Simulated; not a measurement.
# CHBS (triplet): correlated methods under varied settings, part 2 of 2

Gaussian basis; the settings change from run to run. The steps go on from the part before.

### Step 8. BCCD(T)/6-31G*

in.yaml

```yaml
crystal:
  periodic: [false, false, false]
  atoms:
    - {symbol: B, position_ang: [0.000000, -0.940798, 0.805566]}
    - {symbol: C, position_ang: [0.000000, 0.456437, 1.026812]}
    - {symbol: S, position_ang: [0.000000, 0.101630, -0.703595]}
    - {symbol: H, position_ang: [0.000000, 1.418810, 1.507124]}
basis:
  gaussian: {orbitals: "6-31G*"}
magnetization: {spin_polarized: true, initial_magnetization: 2}
hamiltonian: {xc: {name: r2SCAN}, pseudopotentials: {relativity: scalar}}
correlation: {method: bccd_t, electrons: outside_noble_gas}
scf: {lower_state_search: light}
output: {forces: true}
```

The run is started by

```
$ dft run in.yaml --threads 1 --pin off --events-out ev --progress --plain --max-ram 2393MiB
```

Output:

```text
Functional definition: r2SCAN
  name "r2SCAN"
  cite "Furness, Kaplan, Ning, Perdew & Sun, J. Phys. Chem. Lett. 11, 8208 (2020) doi:10.1021/acs.jpclett.0c02405"
  cite "Furness, Kaplan, Ning, Perdew & Sun, J. Phys. Chem. Lett. 11, 9248 (2020) doi:10.1021/acs.jpclett.0c03077"
  parent r2scan
  parameter k0 = 0.174
  parameter k1 = 0.065
  parameter a1 = 4.9479
  exchange = r2scan_x(k0 = k0, k1 = k1, a1 = a1)
  correlation = r2scan_c
485 factors; integrals over basis functions are off by at most 1.2e-3 eV
mean field evaluation 1: about -12581.3343 eV, gradient 2.9e1 eV
mean field evaluation 2: about -12581.3273 eV, gradient 2.9e1 eV
mean field evaluation 4: about -12585.4326 eV, gradient 7.1e0 eV
mean field evaluation 8: about -12585.7633 eV, gradient 2.2e-1 eV
mean field evaluation 16: about -12585.7640 eV, gradient 1.9e-4 eV
mean field -12585.76402257 eV, -462.5182968922 hartree, gradient 2.3e-6 eV, S^2 2.006767; 0 other end points of the search recorded, 0 dependent functions left out
7 core orbitals not correlated: weight in the atoms' cores, before any rotation towards them, 1.000 or more for the frozen orbitals, at most 0.000 for the correlated occupied ones
reference -12558.06978220 eV, -461.5005523305 hartree; 8, 6 occupied and 36, 38 virtual orbitals, 485 factors
second order -8.51910511 eV of doubles, -0.22395867 eV of singles
cycle   1  -8.71838036 eV  change    1.9e-2 eV  update   8.8e-2
cycle   2  -8.97025027 eV  change   -2.5e-1 eV  update   3.1e-2
cycle   3  -9.04631752 eV  change   -7.6e-2 eV  update   1.6e-2
cycle   4  -9.05580086 eV  change   -9.5e-3 eV  update   6.6e-3
cycle   5  -9.05334605 eV  change    2.5e-3 eV  update   3.5e-3
cycle   6  -9.05323731 eV  change    1.1e-4 eV  update   1.6e-3
cycle   7  -9.05272996 eV  change    5.1e-4 eV  update   9.1e-4
cycle   8  -9.05277590 eV  change   -4.6e-5 eV  update   4.5e-4
cycle   9  -9.05270439 eV  change    7.2e-5 eV  update   2.0e-4
cycle  10  -9.05263024 eV  change    7.4e-5 eV  update   9.5e-5
cycle  11  -9.05268331 eV  change   -5.3e-5 eV  update   4.5e-5
cycle  12  -9.05267346 eV  change    9.9e-6 eV  update   2.0e-5
cycle  13  -9.05268348 eV  change   -1.0e-5 eV  update   8.1e-6
cycle  14  -9.05268156 eV  change    1.9e-6 eV  update   3.2e-6
cycle  15  -9.05267917 eV  change    2.4e-6 eV  update   1.4e-6
perturbative correction -0.44239845 eV, -0.0162578430 hartree
the calculation of the forces begins
Total energy: -12567.56485981 eV, -461.8494899967 hartree
Relativity: scalar
Atom 0 at     0.000000    -0.940798     0.805566 Å, force     0.000000    -0.626135     0.242289 eV/Å
Atom 1 at     0.000000     0.456437     1.026812 Å, force    -0.000000     0.326103     0.572323 eV/Å
Atom 2 at     0.000000     0.101630    -0.703595 Å, force    -0.000000     0.095998    -0.905654 eV/Å
Atom 3 at     0.000000     1.418810     1.507124 Å, force     0.000000     0.204034     0.091042 eV/Å
Dipole moment:    -0.000000     0.200030     0.062369 e Å
```

Run time: 12 s. Hardware: 1 thread of AMD EPYC 7B13, shared host; peak memory 0.28 GiB.

From the report: ⟨S²⟩ of the determinant 2.007 (pure triplet: 2.00); correlation -9.4951 eV; largest double amplitude 0.05.

### Step 9. BCCD(T) on UHF/STO-3G

in.yaml

```yaml
crystal:
  periodic: [false, false, false]
  atoms:
    - {symbol: B, position_ang: [0.000000, -0.940798, 0.805566]}
    - {symbol: C, position_ang: [0.000000, 0.456437, 1.026812]}
    - {symbol: S, position_ang: [0.000000, 0.101630, -0.703595]}
    - {symbol: H, position_ang: [0.000000, 1.418810, 1.507124]}
basis:
  gaussian: {orbitals: STO-3G, fitting: {mean_field: def2-universal-jkfit}}
magnetization: {spin_polarized: true, initial_magnetization: 2}
correlation: {method: bccd_t, electrons: all}
```

The command is unchanged.

Output:

```text
Functional definition: HF
  name "HF"
  cite "Fock, Z. Phys. 61, 126 (1930) doi:10.1007/BF01340294"
  parent pbe
  exchange = exact_x
  correlation = 0
296 factors; integrals over basis functions are off by at most 8.7e-3 eV
mean field evaluation 1: about -12390.0580 eV, gradient 1.0e1 eV
mean field evaluation 2: about -12391.2441 eV, gradient 4.8e0 eV
mean field evaluation 4: about -12391.6183 eV, gradient 7.3e-1 eV
mean field evaluation 8: about -12391.6356 eV, gradient 1.9e-6 eV
mean field evaluation 16: about -12386.7577 eV, gradient 6.8e0 eV
mean field -12391.63557791 eV, -455.3842081360 hartree, gradient 1.9e-6 eV, S^2 2.020550; 0 other end points of the search recorded, 0 dependent functions left out
reference -12391.63557791 eV, -455.3842081360 hartree; 15, 13 occupied and 5, 7 virtual orbitals, 296 factors
second order -3.23989006 eV of doubles, -0.00000000 eV of singles
cycle   1  -3.64480551 eV  change   -4.0e-1 eV  update   9.0e-2
cycle   2  -3.87397908 eV  change   -2.3e-1 eV  update   4.3e-2
cycle   3  -4.01393865 eV  change   -1.4e-1 eV  update   2.9e-2
cycle   4  -4.02513270 eV  change   -1.1e-2 eV  update   1.5e-2
cycle   5  -4.02249221 eV  change    2.6e-3 eV  update   7.2e-3
cycle   6  -4.01963121 eV  change    2.9e-3 eV  update   3.4e-3
cycle   7  -4.01721105 eV  change    2.4e-3 eV  update   1.5e-3
cycle   8  -4.01793374 eV  change   -7.2e-4 eV  update   6.4e-4
cycle   9  -4.01748651 eV  change    4.5e-4 eV  update   3.0e-4
cycle  10  -4.01731525 eV  change    1.7e-4 eV  update   1.1e-4
cycle  11  -4.01733140 eV  change   -1.6e-5 eV  update   5.1e-5
cycle  12  -4.01732951 eV  change    1.9e-6 eV  update   1.7e-5
perturbative correction -0.13978585 eV, -0.0051370351 hartree
Total energy: -12395.79269327 eV, -455.5369793076 hartree
```

Run time: 0.67 s. Hardware: 1 thread of AMD EPYC 7B13, shared host.

From the report: ⟨S²⟩ of the determinant 2.021 (pure triplet: 2.00); correlation -4.1571 eV; largest double amplitude 0.09.

### Step 10. BCCD(T) on ROHF/cc-pVDZ

in.yaml

```yaml
crystal:
  periodic: [false, false, false]
  atoms:
    - {symbol: B, position_ang: [0.000000, -0.940798, 0.805566]}
    - {symbol: C, position_ang: [0.000000, 0.456437, 1.026812]}
    - {symbol: S, position_ang: [0.000000, 0.101630, -0.703595]}
    - {symbol: H, position_ang: [0.000000, 1.418810, 1.507124]}
basis:
  gaussian: {orbitals: cc-pVDZ, point_charges: [{charge: 0.50, position_ang: [4.719, 0.679, 0.116]}]}
magnetization: {spin_polarized: false, initial_magnetization: 2}
correlation: {method: bccd_t, electrons: valence}
scf: {lower_state_search: full}
```

The command is unchanged.

Output:

```text
Functional definition: HF
  name "HF"
  cite "Fock, Z. Phys. 61, 126 (1930) doi:10.1007/BF01340294"
  parent pbe
  exchange = exact_x
  correlation = 0
501 factors; integrals over basis functions are off by at most 1.2e-3 eV
mean field evaluation 1: about -12530.6701 eV, gradient 1.5e1 eV
mean field evaluation 2: about -12530.8001 eV, gradient 1.5e1 eV
mean field evaluation 4: about -12532.1451 eV, gradient 3.7e0 eV
mean field evaluation 8: about -12532.2314 eV, gradient 3.2e-1 eV
mean field evaluation 16: about -12532.2325 eV, gradient 2.9e-6 eV
mean field evaluation 32: about -12448.2253 eV, gradient 1.6e2 eV
mean field evaluation 64: about -12532.2280 eV, gradient 3.1e-1 eV
mean field evaluation 96: about -12532.0168 eV, gradient 1.6e0 eV
mean field evaluation 128: about -12520.8833 eV, gradient 4.7e1 eV
mean field evaluation 160: about -12527.9930 eV, gradient 6.0e-2 eV
mean field evaluation 192: about -12527.5112 eV, gradient 1.2e1 eV
mean field evaluation 224: about -12528.3603 eV, gradient 2.0e-1 eV
mean field -12532.23253655 eV, -460.5510510660 hartree, gradient 2.9e-6 eV, S^2 2.000000; 5 other end points of the search recorded, 0 dependent functions left out
7 core orbitals not correlated: weight in the atoms' cores, before any rotation towards them, 1.000 or more for the frozen orbitals, at most 0.000 for the correlated occupied ones
reference -12532.23253655 eV, -460.5510510660 hartree; 8, 6 occupied and 36, 38 virtual orbitals, 501 factors
second order -8.45845476 eV of doubles, -0.10818628 eV of singles
cycle   1  -8.85573266 eV  change   -2.9e-1 eV  update   8.5e-2
cycle   2  -9.11710868 eV  change   -2.6e-1 eV  update   3.2e-2
cycle   3  -9.18701552 eV  change   -7.0e-2 eV  update   2.1e-2
cycle   4  -9.18634411 eV  change    6.7e-4 eV  update   1.0e-2
cycle   5  -9.17843436 eV  change    7.9e-3 eV  update   5.7e-3
cycle   6  -9.17784194 eV  change    5.9e-4 eV  update   2.3e-3
cycle   7  -9.17714545 eV  change    7.0e-4 eV  update   1.1e-3
cycle   8  -9.17725372 eV  change   -1.1e-4 eV  update   5.8e-4
cycle   9  -9.17707199 eV  change    1.8e-4 eV  update   2.9e-4
cycle  10  -9.17702640 eV  change    4.6e-5 eV  update   1.4e-4
cycle  11  -9.17709155 eV  change   -6.5e-5 eV  update   5.1e-5
cycle  12  -9.17709220 eV  change   -6.5e-7 eV  update   2.2e-5
cycle  13  -9.17710152 eV  change   -9.3e-6 eV  update   7.9e-6
perturbative correction -0.42815899 eV, -0.0157345527 hartree
Total energy: -12541.83779707 eV, -460.9040378793 hartree
```

Run time: 3.2 s. Hardware: 1 thread of AMD EPYC 7B13, shared host.

From the report: correlation -9.6053 eV; largest double amplitude 0.04.

### Step 11. All runs side by side

Where basis and cores are those of an earlier UCCSDT(Q)/cc-pVDZ run (-12541.8829 eV), and the records show the same count of frozen orbitals and kind of state, the miss against it is given; a blank cell means that this couldn't be shown.

| level | correlated | functions | energy (eV) | from UCCSDT(Q) (meV) | time |
| --- | --- | --- | --- | --- | --- |
| HF (UHF)/6-31G |  | 33 | -12529.5975 |  | 0.43 s |
| CASCI(2,3)/6-31G |  | 33 | -12529.4800 |  | 0.27 s |
| CASSCF(4,5)/6-31G |  | 33 | -12530.1212 |  | 0.85 s |
| CCSD(T) on UHF/cc-pVDZ | valence | 51 | -12541.8192 | 63.7 | 2.6 s |
| CISD/cc-pVDZ | outside noble gas | 51 | -12540.4867 | 1396.2 | 14 s |
| MP2 on ROHF/STO-3G | outside noble gas | 20 | -12394.9108 |  | 0.18 s |
| BCCD(T)/6-31G* (on r2SCAN orbitals, relativity set) | outside noble gas | 51 | -12567.5649 |  | 12 s |
| BCCD(T) on UHF/STO-3G | all | 20 | -12395.7927 |  | 0.67 s |
| BCCD(T) on ROHF/cc-pVDZ (beside a point charge) | valence | 51 | -12541.8378 |  | 3.2 s |

### Step 12. What came out

What follows sums up all 2 parts.

```
quantity                       value
    runs                           9
quickest  MP2 on ROHF/STO-3G, 0.18 s
 slowest          CISD/cc-pVDZ, 14 s
```

In words: Total energies in different bases, with other cores or another treatment of relativity can't be set against each other. CISD/cc-pVDZ took 75 times as long as MP2 on ROHF/STO-3G; the jobs differ in more than the method. Among the correlated runs with a miss given, it spans +64 to +1396 meV.
